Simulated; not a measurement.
# BSiH₂ (doublet): wB97M-V, B2PLYP, RPA-PBE over a scan of the scale of all distances, cc-pVDZ, part 2 of 3

Gaussian basis; cc-pVDZ, all electrons in the functionals, frozen cores in the correlation of double hybrids and RPA. The steps go on from the part before.

### Step 8. wB97M-V, 2.035

The input, in.yaml:

```yaml
crystal:
  periodic: [false, false, false]
  atoms:
    - {symbol: Si, position_ang: [-0.172977, 0.000001, 1.005876]}
    - {symbol: B, position_ang: [0.180042, -0.000003, -2.954527]}
    - {symbol: H, position_ang: [1.444390, -2.455915, 1.830901]}
    - {symbol: H, position_ang: [1.444392, 2.455917, 1.830897]}
basis:
  gaussian: {orbitals: cc-pVDZ}
magnetization: {spin_polarized: true, initial_magnetization: 1}
hamiltonian: {xc: {name: wB97M-V}}
output: {forces: true, orbitals: {seedname: orbitals}}
```

The run is started by

```
$ dft run in.yaml --threads 1 --pin off --events-out ev --progress --plain --max-ram 2393MiB
```

Output:

```text
Functional definition: wB97M-V
  name "wB97M-V"
  cite "Mardirossian & Head-Gordon, J. Chem. Phys. 144, 214110 (2016) doi:10.1063/1.4952647"
  cite "Becke, J. Chem. Phys. 107, 8554 (1997) doi:10.1063/1.475007"
  cite "Vydrov & Van Voorhis, J. Chem. Phys. 133, 244103 (2010) doi:10.1063/1.3521275"
  # Of w^i u^j: cxij and so on, Table III.
  parameter omega = 0.3/bohr
  parameter cx = 0.15
  parameter cx01 = 1.007
  parameter cx10 = 0.259
  parameter css00 = 0.443
  parameter css04 = -1.437
  parameter css10 = -4.535
  parameter css20 = -3.390
  parameter css43 = 4.278
  parameter cos00 = 1.000
  parameter cos10 = 1.358
  parameter cos20 = 2.924
  parameter cos21 = -8.812
  parameter cos60 = -1.390
  parameter cos61 = 9.142
  parameter b = 6.0
  parameter c = 0.01
  gx(w, u) = 1 - cx + cx01*u + cx10*w
  gss(w, u) = css00 + css04*u^4 + css10*w + css20*w^2 + css43*w^4*u^3
  gos(w, u) = cos00 + cos10*w + (cos20 + cos21*u)*w^2 + (cos60 + cos61*u)*w^6
  exchange = spin_sum(e_x_unif_sr(omega)*gx(b97_w, b97_u_x)) + cx*exact_x_sr(omega) + exact_x_lr(omega)
  correlation = spin_sum(e_c_pw_mod_same_spin*gss(b97_w, b97_u_same))
      + integral(e_c_pw_mod_opposite_spin*gos(b97_w_opposite, b97_u_opposite)) + vv10(b, c)
406 factors; integrals over basis functions are off by at most 2.7e-4 eV
149 factors; integrals over basis functions are off by at most 4.3e-5 eV
mean field evaluation 1: about -8565.3870 eV, gradient 1.4e1 eV
mean field evaluation 2: about -8482.4962 eV, gradient 7.0e1 eV
mean field evaluation 4: about -8569.6581 eV, gradient 2.6e0 eV
mean field evaluation 8: about -8570.6541 eV, gradient 5.7e-1 eV
mean field evaluation 16: about -8571.6973 eV, gradient 6.5e-1 eV
mean field evaluation 32: about -8571.6794 eV, gradient 3.6e-1 eV
mean field evaluation 64: about -8571.7037 eV, gradient 4.5e-6 eV
mean field evaluation 96: about -8570.5241 eV, gradient 5.1e0 eV
mean field evaluation 128: about -8571.6803 eV, gradient 6.9e-1 eV
mean field evaluation 160: about -8571.1622 eV, gradient 2.3e0 eV
mean field -8571.71606033 eV, -315.0047550992 hartree, gradient 9.5e-6 eV, S^2 2.278192; 13 other end points of the search recorded, 0 dependent functions left out
the calculation of the forces begins
reference -8571.71610481 eV, -315.0047567341 hartree; 11, 10 occupied and 31, 32 virtual orbitals, 406 factors
Total energy: -8571.71610481 eV, -315.0047567341 hartree
Atom 0 at    -0.172977     0.000001     1.005876 Å, force     0.658235    -0.000000     0.071310 eV/Å
Atom 1 at     0.180042    -0.000003    -2.954527 Å, force    -0.009467     0.000000     0.302462 eV/Å
Atom 2 at     1.444390    -2.455915     1.830901 Å, force    -0.324384     0.510915    -0.186887 eV/Å
Atom 3 at     1.444392     2.455917     1.830897 Å, force    -0.324384    -0.510915    -0.186886 eV/Å
Dipole moment:    -0.219918    -0.000000    -0.386363 e Å
```

Wall time 19 s (1 thread of Intel Xeon 6975P-C, shared host).

From the report: ⟨S²⟩ of the determinant 2.278 (pure doublet: 0.75). The determinant is far from a pure spin state, so its energy mixes those of several spin states (harmless only where they are near-degenerate, as at dissociation).

From 1.000: +188.4 kcal/mol.

### Step 9. wB97M-V, 2.430

The input, in.yaml:

```yaml
crystal:
  periodic: [false, false, false]
  atoms:
    - {symbol: Si, position_ang: [-0.206553, 0.000001, 1.201119]}
    - {symbol: B, position_ang: [0.214989, -0.000003, -3.528011]}
    - {symbol: H, position_ang: [1.724750, -2.932616, 2.186285]}
    - {symbol: H, position_ang: [1.724753, 2.932619, 2.186280]}
basis:
  gaussian: {orbitals: cc-pVDZ}
magnetization: {spin_polarized: true, initial_magnetization: 1}
hamiltonian: {xc: {name: wB97M-V}}
output: {forces: true, orbitals: {seedname: orbitals}}
```

Launched as before.

Output:

```text
Functional definition: wB97M-V
  name "wB97M-V"
  cite "Mardirossian & Head-Gordon, J. Chem. Phys. 144, 214110 (2016) doi:10.1063/1.4952647"
  cite "Becke, J. Chem. Phys. 107, 8554 (1997) doi:10.1063/1.475007"
  cite "Vydrov & Van Voorhis, J. Chem. Phys. 133, 244103 (2010) doi:10.1063/1.3521275"
  # Of w^i u^j: cxij and so on, Table III.
  parameter omega = 0.3/bohr
  parameter cx = 0.15
  parameter cx01 = 1.007
  parameter cx10 = 0.259
  parameter css00 = 0.443
  parameter css04 = -1.437
  parameter css10 = -4.535
  parameter css20 = -3.390
  parameter css43 = 4.278
  parameter cos00 = 1.000
  parameter cos10 = 1.358
  parameter cos20 = 2.924
  parameter cos21 = -8.812
  parameter cos60 = -1.390
  parameter cos61 = 9.142
  parameter b = 6.0
  parameter c = 0.01
  gx(w, u) = 1 - cx + cx01*u + cx10*w
  gss(w, u) = css00 + css04*u^4 + css10*w + css20*w^2 + css43*w^4*u^3
  gos(w, u) = cos00 + cos10*w + (cos20 + cos21*u)*w^2 + (cos60 + cos61*u)*w^6
  exchange = spin_sum(e_x_unif_sr(omega)*gx(b97_w, b97_u_x)) + cx*exact_x_sr(omega) + exact_x_lr(omega)
  correlation = spin_sum(e_c_pw_mod_same_spin*gss(b97_w, b97_u_same))
      + integral(e_c_pw_mod_opposite_spin*gos(b97_w_opposite, b97_u_opposite)) + vv10(b, c)
408 factors; integrals over basis functions are off by at most 3.2e-4 eV
149 factors; integrals over basis functions are off by at most 8.6e-5 eV
mean field evaluation 1: about -8560.8001 eV, gradient 1.5e1 eV
mean field evaluation 2: about -8489.4463 eV, gradient 6.1e1 eV
mean field evaluation 4: about -8554.5437 eV, gradient 2.4e1 eV
mean field evaluation 8: about -8568.4184 eV, gradient 9.6e-1 eV
mean field evaluation 16: about -8571.1943 eV, gradient 8.8e-3 eV
mean field evaluation 32: about -8571.1569 eV, gradient 7.9e-1 eV
mean field evaluation 64: about -8571.1436 eV, gradient 1.9e-2 eV
mean field evaluation 96: about -8571.1943 eV, gradient 4.3e-4 eV
mean field evaluation 128: about -8571.1925 eV, gradient 2.3e-1 eV
mean field evaluation 160: about -8570.7671 eV, gradient 8.3e-1 eV
mean field -8571.19523282 eV, -314.9856150412 hartree, gradient 2.9e-6 eV, S^2 2.651838; 13 other end points of the search recorded, 0 dependent functions left out
the calculation of the forces begins
reference -8571.19528239 eV, -314.9856168631 hartree; 11, 10 occupied and 31, 32 virtual orbitals, 408 factors
Total energy: -8571.19528239 eV, -314.9856168631 hartree
Atom 0 at    -0.206553     0.000001     1.201119 Å, force     0.154797    -0.000000     0.008044 eV/Å
Atom 1 at     0.214989    -0.000003    -3.528011 Å, force    -0.005299     0.000000     0.070661 eV/Å
Atom 2 at     1.724750    -2.932616     2.186285 Å, force    -0.074749     0.114499    -0.039353 eV/Å
Atom 3 at     1.724753     2.932619     2.186280 Å, force    -0.074749    -0.114499    -0.039353 eV/Å
Dipole moment:    -0.057939    -0.000000    -0.090852 e Å
```

Run time: 38 s. Hardware: 1 thread of Intel Xeon 6975P-C, shared host.

From the report: ⟨S²⟩ of the determinant 2.652 (pure doublet: 0.75). The determinant is far from a pure spin state, so its energy mixes those of several spin states (harmless only where they are near-degenerate, as at dissociation).

From 1.000: +200.4 kcal/mol.

### Step 10. B2PLYP, 0.881

The input, in.yaml:

```yaml
crystal:
  periodic: [false, false, false]
  atoms:
    - {symbol: Si, position_ang: [-0.074886, 0.000000, 0.435468]}
    - {symbol: B, position_ang: [0.077945, -0.000001, -1.279085]}
    - {symbol: H, position_ang: [0.625311, -1.063224, 0.792641]}
    - {symbol: H, position_ang: [0.625312, 1.063225, 0.792639]}
basis:
  gaussian: {orbitals: cc-pVDZ}
magnetization: {spin_polarized: true, initial_magnetization: 1}
hamiltonian: {xc: {name: B2PLYP}}
correlation: {electrons: outside_noble_gas}
```

Same command.

Output, shortened:

```text
Functional definition: B2PLYP
  name "B2PLYP"
  cite "Grimme, J. Chem. Phys. 124, 034108 (2006) doi:10.1063/1.2148954"
  cite "Becke, Phys. Rev. A 38, 3098 (1988) doi:10.1103/PhysRevA.38.3098"
  cite "Lee, Yang & Parr, Phys. Rev. B 37, 785 (1988) doi:10.1103/PhysRevB.37.785"
[...]
402 factors; integrals over basis functions are off by at most 8.2e-4 eV
[...]
mean field -8573.98225870 eV, -315.0880363532 hartree, gradient 6.8e-6 eV, S^2 0.833578; 4 other end points of the search recorded, 0 dependent functions left out
6 core orbitals not correlated: weight in the atoms' cores, before any rotation towards them, 1.000 or more for the frozen orbitals, at most 0.000 for the correlated occupied ones
reference -8573.98238576 eV, -315.0880410225 hartree; 5, 4 occupied and 31, 32 virtual orbitals, 402 factors
second order -5.37072075 eV of doubles, -0.00000000 eV of singles
Total energy: -8575.43248036 eV, -315.1413310163 hartree
```

Run time: 2.5 s. Hardware: 1 thread of Intel Xeon 6975P-C, shared host.

From the report: ⟨S²⟩ of the determinant 0.834 (pure doublet: 0.75).

### Step 11. B2PLYP, 1.000

The input, in.yaml:

```yaml
crystal:
  periodic: [false, false, false]
  atoms:
    - {symbol: Si, position_ang: [-0.085001, 0.000000, 0.494288]}
    - {symbol: B, position_ang: [0.088473, -0.000001, -1.451856]}
    - {symbol: H, position_ang: [0.709774, -1.206838, 0.899706]}
    - {symbol: H, position_ang: [0.709775, 1.206839, 0.899704]}
basis:
  gaussian: {orbitals: cc-pVDZ}
magnetization: {spin_polarized: true, initial_magnetization: 1}
hamiltonian: {xc: {name: B2PLYP}}
correlation: {electrons: outside_noble_gas}
```

Same command.

Output, shortened:

```text
Functional definition: B2PLYP
  name "B2PLYP"
  cite "Grimme, J. Chem. Phys. 124, 034108 (2006) doi:10.1063/1.2148954"
  cite "Becke, Phys. Rev. A 38, 3098 (1988) doi:10.1103/PhysRevA.38.3098"
  cite "Lee, Yang & Parr, Phys. Rev. B 37, 785 (1988) doi:10.1103/PhysRevB.37.785"
[...]
402 factors; integrals over basis functions are off by at most 9.7e-4 eV
[...]
mean field -8575.31873674 eV, -315.1371510154 hartree, gradient 4.0e-6 eV, S^2 0.954504; 4 other end points of the search recorded, 0 dependent functions left out
6 core orbitals not correlated: weight in the atoms' cores, before any rotation towards them, 1.000 or more for the frozen orbitals, at most 0.000 for the correlated occupied ones
reference -8575.31886729 eV, -315.1371558129 hartree; 5, 4 occupied and 31, 32 virtual orbitals, 402 factors
second order -5.00041910 eV of doubles, -0.00000000 eV of singles
Total energy: -8576.66898044 eV, -315.1867715563 hartree
```

It took 2 s on 1 thread of Intel Xeon 6975P-C, shared host.

From the report: ⟨S²⟩ of the determinant 0.955 (pure doublet: 0.75).

### Step 12. B2PLYP, 1.127

The input, in.yaml:

```yaml
crystal:
  periodic: [false, false, false]
  atoms:
    - {symbol: Si, position_ang: [-0.095796, 0.000001, 0.557062]}
    - {symbol: B, position_ang: [0.099709, -0.000001, -1.636242]}
    - {symbol: H, position_ang: [0.799915, -1.360106, 1.013968]}
    - {symbol: H, position_ang: [0.799916, 1.360107, 1.013966]}
basis:
  gaussian: {orbitals: cc-pVDZ}
magnetization: {spin_polarized: true, initial_magnetization: 1}
hamiltonian: {xc: {name: B2PLYP}}
correlation: {electrons: outside_noble_gas}
```

Launched as before.

Output, shortened:

```text
Functional definition: B2PLYP
  name "B2PLYP"
  cite "Grimme, J. Chem. Phys. 124, 034108 (2006) doi:10.1063/1.2148954"
  cite "Becke, Phys. Rev. A 38, 3098 (1988) doi:10.1103/PhysRevA.38.3098"
  cite "Lee, Yang & Parr, Phys. Rev. B 37, 785 (1988) doi:10.1103/PhysRevB.37.785"
[...]
406 factors; integrals over basis functions are off by at most 9.9e-4 eV
[...]
mean field -8574.74658771 eV, -315.1161249263 hartree, gradient 6.1e-6 eV, S^2 0.985109; 4 other end points of the search recorded, 0 dependent functions left out
6 core orbitals not correlated: weight in the atoms' cores, before any rotation towards them, 1.000 or more for the frozen orbitals, at most 0.000 for the correlated occupied ones
reference -8574.74672449 eV, -315.1161299531 hartree; 5, 4 occupied and 31, 32 virtual orbitals, 406 factors
second order -4.90967240 eV of doubles, -0.00000000 eV of singles
Total energy: -8576.07233604 eV, -315.1648452789 hartree
```

Run time: 1.9 s. Hardware: 1 thread of Intel Xeon 6975P-C, shared host.

From the report: ⟨S²⟩ of the determinant 0.985 (pure doublet: 0.75).

From 1.000: +13.8 kcal/mol.

### Step 13. B2PLYP, 1.304

The input, in.yaml:

```yaml
crystal:
  periodic: [false, false, false]
  atoms:
    - {symbol: Si, position_ang: [-0.110842, 0.000001, 0.644551]}
    - {symbol: B, position_ang: [0.115369, -0.000002, -1.893220]}
    - {symbol: H, position_ang: [0.925545, -1.573717, 1.173216]}
    - {symbol: H, position_ang: [0.925546, 1.573718, 1.173214]}
basis:
  gaussian: {orbitals: cc-pVDZ}
magnetization: {spin_polarized: true, initial_magnetization: 1}
hamiltonian: {xc: {name: B2PLYP}}
correlation: {electrons: outside_noble_gas}
```

Launched as before.

Output, shortened:

```text
Functional definition: B2PLYP
  name "B2PLYP"
  cite "Grimme, J. Chem. Phys. 124, 034108 (2006) doi:10.1063/1.2148954"
  cite "Becke, Phys. Rev. A 38, 3098 (1988) doi:10.1103/PhysRevA.38.3098"
  cite "Lee, Yang & Parr, Phys. Rev. B 37, 785 (1988) doi:10.1103/PhysRevB.37.785"
[...]
406 factors; integrals over basis functions are off by at most 1.3e-3 eV
[...]
mean field -8572.76177153 eV, -315.0431842773 hartree, gradient 3.6e-6 eV, S^2 0.894462; 6 other end points of the search recorded, 0 dependent functions left out
6 core orbitals not correlated: weight in the atoms' cores, before any rotation towards them, 1.000 or more for the frozen orbitals, at most 0.000 for the correlated occupied ones
reference -8572.76191935 eV, -315.0431897092 hartree; 5, 4 occupied and 31, 32 virtual orbitals, 406 factors
second order -5.12076164 eV of doubles, -0.00000000 eV of singles
Total energy: -8574.14452499 eV, -315.0939995294 hartree
```

Run time: 2.7 s. Hardware: 1 thread of Intel Xeon 6975P-C, shared host.

From the report: ⟨S²⟩ of the determinant 0.894 (pure doublet: 0.75).

From 1.000: +58.2 kcal/mol.

### Step 14. B2PLYP, 1.528

The input, in.yaml:

```yaml
crystal:
  periodic: [false, false, false]
  atoms:
    - {symbol: Si, position_ang: [-0.129882, 0.000001, 0.755272]}
    - {symbol: B, position_ang: [0.135187, -0.000002, -2.218436]}
    - {symbol: H, position_ang: [1.084534, -1.844049, 1.374750]}
    - {symbol: H, position_ang: [1.084536, 1.844050, 1.374747]}
basis:
  gaussian: {orbitals: cc-pVDZ}
magnetization: {spin_polarized: true, initial_magnetization: 1}
hamiltonian: {xc: {name: B2PLYP}}
correlation: {electrons: outside_noble_gas}
```

The command is unchanged.

Output, shortened:

```text
Functional definition: B2PLYP
  name "B2PLYP"
  cite "Grimme, J. Chem. Phys. 124, 034108 (2006) doi:10.1063/1.2148954"
  cite "Becke, Phys. Rev. A 38, 3098 (1988) doi:10.1103/PhysRevA.38.3098"
  cite "Lee, Yang & Parr, Phys. Rev. B 37, 785 (1988) doi:10.1103/PhysRevB.37.785"
[...]
402 factors; integrals over basis functions are off by at most 1.2e-3 eV
[...]
mean field -8570.25457288 eV, -314.9510464261 hartree, gradient 8.8e-6 eV, S^2 1.047051; 8 other end points of the search recorded, 0 dependent functions left out
6 core orbitals not correlated: weight in the atoms' cores, before any rotation towards them, 1.000 or more for the frozen orbitals, at most 0.000 for the correlated occupied ones
reference -8570.25473145 eV, -314.9510522534 hartree; 5, 4 occupied and 31, 32 virtual orbitals, 402 factors
second order -4.92105257 eV of doubles, -0.00000000 eV of singles
Total energy: -8571.58341564 eV, -314.9998804969 hartree
```

It took 3.8 s on 1 thread of Intel Xeon 6975P-C, shared host.

From the report: ⟨S²⟩ of the determinant 1.047 (pure doublet: 0.75).

From 1.000: +117.3 kcal/mol.

### Step 15. B2PLYP, 1.722

The input, in.yaml:

```yaml
crystal:
  periodic: [false, false, false]
  atoms:
    - {symbol: Si, position_ang: [-0.146372, 0.000001, 0.851164]}
    - {symbol: B, position_ang: [0.152350, -0.000002, -2.500096]}
    - {symbol: H, position_ang: [1.222231, -2.078175, 1.549293]}
    - {symbol: H, position_ang: [1.222232, 2.078177, 1.549290]}
basis:
  gaussian: {orbitals: cc-pVDZ}
magnetization: {spin_polarized: true, initial_magnetization: 1}
hamiltonian: {xc: {name: B2PLYP}}
correlation: {electrons: outside_noble_gas}
```

Launched as before.

Output, shortened:

```text
Functional definition: B2PLYP
  name "B2PLYP"
  cite "Grimme, J. Chem. Phys. 124, 034108 (2006) doi:10.1063/1.2148954"
  cite "Becke, Phys. Rev. A 38, 3098 (1988) doi:10.1103/PhysRevA.38.3098"
  cite "Lee, Yang & Parr, Phys. Rev. B 37, 785 (1988) doi:10.1103/PhysRevB.37.785"
[...]
406 factors; integrals over basis functions are off by at most 8.3e-4 eV
[...]
mean field -8568.91612113 eV, -314.9018592317 hartree, gradient 3.7e-6 eV, S^2 1.814575; 14 other end points of the search recorded, 0 dependent functions left out
6 core orbitals not correlated: weight in the atoms' cores, before any rotation towards them, 1.000 or more for the frozen orbitals, at most 0.000 for the correlated occupied ones
reference -8568.91629288 eV, -314.9018655433 hartree; 5, 4 occupied and 31, 32 virtual orbitals, 406 factors
second order -3.88287999 eV of doubles, -0.00000000 eV of singles
Total energy: -8569.96467048 eV, -314.9403927094 hartree
```

Wall time 7.5 s (1 thread of Intel Xeon 6975P-C, shared host).

From the report: ⟨S²⟩ of the determinant 1.815 (pure doublet: 0.75). The determinant is far from a pure spin state, so its energy mixes those of several spin states (harmless only where they are near-degenerate, as at dissociation).

From 1.000: +154.6 kcal/mol.

### Step 16. B2PLYP, 2.035

The input, in.yaml:

```yaml
crystal:
  periodic: [false, false, false]
  atoms:
    - {symbol: Si, position_ang: [-0.172977, 0.000001, 1.005876]}
    - {symbol: B, position_ang: [0.180042, -0.000003, -2.954527]}
    - {symbol: H, position_ang: [1.444390, -2.455915, 1.830901]}
    - {symbol: H, position_ang: [1.444392, 2.455917, 1.830897]}
basis:
  gaussian: {orbitals: cc-pVDZ}
magnetization: {spin_polarized: true, initial_magnetization: 1}
hamiltonian: {xc: {name: B2PLYP}}
correlation: {electrons: outside_noble_gas}
```

The command is unchanged.

Output, shortened:

```text
Functional definition: B2PLYP
  name "B2PLYP"
  cite "Grimme, J. Chem. Phys. 124, 034108 (2006) doi:10.1063/1.2148954"
  cite "Becke, Phys. Rev. A 38, 3098 (1988) doi:10.1103/PhysRevA.38.3098"
  cite "Lee, Yang & Parr, Phys. Rev. B 37, 785 (1988) doi:10.1103/PhysRevB.37.785"
[...]
406 factors; integrals over basis functions are off by at most 2.7e-4 eV
[...]
mean field -8567.93144030 eV, -314.8656728784 hartree, gradient 2.1e-6 eV, S^2 2.424912; 14 other end points of the search recorded, 0 dependent functions left out
6 core orbitals not correlated: weight in the atoms' cores, before any rotation towards them, 1.000 or more for the frozen orbitals, at most 0.000 for the correlated occupied ones
reference -8567.93163048 eV, -314.8656798676 hartree; 5, 4 occupied and 31, 32 virtual orbitals, 406 factors
second order -3.19203838 eV of doubles, -0.00000000 eV of singles
Total energy: -8568.79348084 eV, -314.8973522842 hartree
```

Run time: 6.5 s. Hardware: 1 thread of Intel Xeon 6975P-C, shared host.

From the report: ⟨S²⟩ of the determinant 2.425 (pure doublet: 0.75). The determinant is far from a pure spin state, so its energy mixes those of several spin states (harmless only where they are near-degenerate, as at dissociation).

From 1.000: +181.6 kcal/mol.

### Step 17. B2PLYP, 2.430

The input, in.yaml:

```yaml
crystal:
  periodic: [false, false, false]
  atoms:
    - {symbol: Si, position_ang: [-0.206553, 0.000001, 1.201119]}
    - {symbol: B, position_ang: [0.214989, -0.000003, -3.528011]}
    - {symbol: H, position_ang: [1.724750, -2.932616, 2.186285]}
    - {symbol: H, position_ang: [1.724753, 2.932619, 2.186280]}
basis:
  gaussian: {orbitals: cc-pVDZ}
magnetization: {spin_polarized: true, initial_magnetization: 1}
hamiltonian: {xc: {name: B2PLYP}}
correlation: {electrons: outside_noble_gas}
```

Same command.

Output, shortened:

```text
Functional definition: B2PLYP
  name "B2PLYP"
  cite "Grimme, J. Chem. Phys. 124, 034108 (2006) doi:10.1063/1.2148954"
  cite "Becke, Phys. Rev. A 38, 3098 (1988) doi:10.1103/PhysRevA.38.3098"
  cite "Lee, Yang & Parr, Phys. Rev. B 37, 785 (1988) doi:10.1103/PhysRevB.37.785"
[...]
408 factors; integrals over basis functions are off by at most 3.2e-4 eV
[...]
mean field -8567.53777336 eV, -314.8512058853 hartree, gradient 4.3e-8 eV, S^2 2.679241; 13 other end points of the search recorded, 0 dependent functions left out
6 core orbitals not correlated: weight in the atoms' cores, before any rotation towards them, 1.000 or more for the frozen orbitals, at most 0.000 for the correlated occupied ones
reference -8567.53798605 eV, -314.8512137014 hartree; 5, 4 occupied and 31, 32 virtual orbitals, 408 factors
second order -2.96005460 eV of doubles, -0.00000000 eV of singles
Total energy: -8568.33720079 eV, -314.8805843015 hartree
```

Wall time 9 s (1 thread of Intel Xeon 6975P-C, shared host).

From the report: ⟨S²⟩ of the determinant 2.679 (pure doublet: 0.75). The determinant is far from a pure spin state, so its energy mixes those of several spin states (harmless only where they are near-degenerate, as at dissociation).

From 1.000: +192.1 kcal/mol.

### Step 18. RPA-PBE, 0.881

The input, in.yaml:

```yaml
crystal:
  periodic: [false, false, false]
  atoms:
    - {symbol: Si, position_ang: [-0.074886, 0.000000, 0.435468]}
    - {symbol: B, position_ang: [0.077945, -0.000001, -1.279085]}
    - {symbol: H, position_ang: [0.625311, -1.063224, 0.792641]}
    - {symbol: H, position_ang: [0.625312, 1.063225, 0.792639]}
basis:
  gaussian: {orbitals: cc-pVDZ}
magnetization: {spin_polarized: true, initial_magnetization: 1}
hamiltonian: {xc: {name: PBE}}
correlation: {method: rpa, electrons: outside_noble_gas}
```

Same command.

Output, shortened:

```text
Functional definition: PBE
  name "PBE"
  cite "Perdew, Burke & Ernzerhof, Phys. Rev. Lett. 77, 3865 (1996) doi:10.1103/PhysRevLett.77.3865"
  parent pbe
[...]
402 factors; integrals over basis functions are off by at most 8.2e-4 eV
[...]
mean field -8574.53515921 eV, -315.1083550722 hartree, gradient 1.4e-6 eV, S^2 0.757362; 8 other end points of the search recorded, 0 dependent functions left out
6 core orbitals not correlated: weight in the atoms' cores, before any rotation towards them, 1.000 or more for the frozen orbitals, at most 0.000 for the correlated occupied ones
reference -8558.85229892 eV, -314.5320205867 hartree; 5, 4 occupied and 31, 32 virtual orbitals, 402 factors
Total energy: -8567.59282375 eV, -314.8532289499 hartree
```

Wall time 2.3 s (1 thread of Intel Xeon 6975P-C, shared host).

From the report: ⟨S²⟩ of the determinant 0.757 (pure doublet: 0.75).

(Part 2 of 3 ends here.)
